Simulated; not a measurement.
Sn: computed property card

Sn:
```cif
data_Sn2
_chemical_formula_sum 'Sn2'
_space_group_name_H-M_alt 'P 1'
_space_group_IT_number 1
_cell_length_a 4.70649
_cell_length_b 4.70649
_cell_length_c 4.70649
_cell_angle_alpha 60.000
_cell_angle_beta 60.000
_cell_angle_gamma 60.000
loop_
_space_group_symop_operation_xyz
  'x, y, z'
loop_
_atom_site_label
_atom_site_type_symbol
_atom_site_fract_x
_atom_site_fract_y
_atom_site_fract_z
_atom_site_occupancy
Sn1 Sn 0.25000 0.25000 0.25000 1
Sn2 Sn 0.00000 0.00000 0.00000 1
```

Space group Fd-3m (No. 227), diamond; conventional cell a = b = c = 6.656 Å, α = β = γ = 90.00°.

Method: plane-wave PAW PBE. The cell and atoms are relaxed at this level. Other levels are named where they apply.

### Cell and energy

```
Item                 Result
---------------  ----------
Volume per atom    36.86 Å³
Density          5.35 g/cm³
```

### Electronic structure

```
Property                                                                    Result
------------------------------------  --------------------------------------------
Electronic character                                             metallic (no gap)
Density of states at the Fermi level  0.05 states/eV per atom (mean over ±0.08 eV)
Gap with spin–orbit coupling                                       none (metallic)
```

### Mechanics

```
Item                                                                          Result
--------------------------------------------  --------------------------------------
Bulk modulus (Birch–Murnaghan fit)                                          35.6 GPa
Pressure derivative B′                                                           4.8
Elastic constants (relaxed ions, GPa)             C11 = 54.7, C12 = 26.1, C44 = 24.7
Mechanical stability                          stable (all eigenvalues of C positive)
Hill bulk and shear moduli                                         35.6 and 19.8 GPa
Young's modulus                                                             50.2 GPa
Poisson's ratio                                                                 0.27
Debye temperature from the elastic constants                                   192 K
```

### Phonons

```
Quantity                                               Result
-------------------------------  ----------------------------
Highest zone-centre frequency                        172 cm⁻¹
Zone-centre stability                  no imaginary mode at Γ
Dynamical stability on the path  stable (no imaginary branch)
Zero-point energy                               20.9 meV/atom
Vibrational entropy at 300 K          45.2 J/(K·mol of atoms)
```

Measured values beside these (the calculation is for a static lattice, so differences also hold thermal and zero-point effects unless the basis says static lattice):

| quantity | measured | PBE | basis and source |
|---|---|---|---|
| gap (eV) | 0.00 | 0.00 (0.00 with spin–orbit coupling) | temperature not stated; as given in arXiv:1807.05623 |
| a (Å) | 6.477 | 6.656 | static lattice; 0 K; static lattice: zero-point anharmonic expansion removed; as given in Daniel Mejia-Rodriguez, S. B. Trickey, Physical review. B. (2018), arXiv:1807.09216 |
| B₀ (GPa) | 42.8 | 35.6 | static lattice; 0 K; 0 K value with the zero-point phonon effect removed; as given in Daniel Mejia-Rodriguez, S. B. Trickey, Physical review. B. (2018), arXiv:1807.09216 |
| C11 (GPa) | 69.0 | 54.7 | 0 K or low temperature; as given in arXiv:2110.11888 |
| C12 (GPa) | 29.3 | 26.1 | 0 K or low temperature; as given in arXiv:2110.11888 |
| C44 (GPa) | 36.2 | 24.7 | 0 K or low temperature; as given in arXiv:2110.11888 |

This is a known low-temperature phase of the composition, computed here at zero pressure and temperature. The cell was relaxed with PBE under the symmetry of its start. The volume moved by 30 % from the start of the relaxation. As this level gives no gap, shear constants depend on the k-mesh and smearing (Fermi–Dirac, 0.1 eV here). As this level gives no gap, phonon frequencies hold no LO–TO term and depend on the k-mesh and smearing (Fermi–Dirac, 0.1 eV here). Scalar-relativistic: spin–orbit coupling is off unless named, which matters more the heavier the elements.

Potentials: the later of the program's two PAW sets.
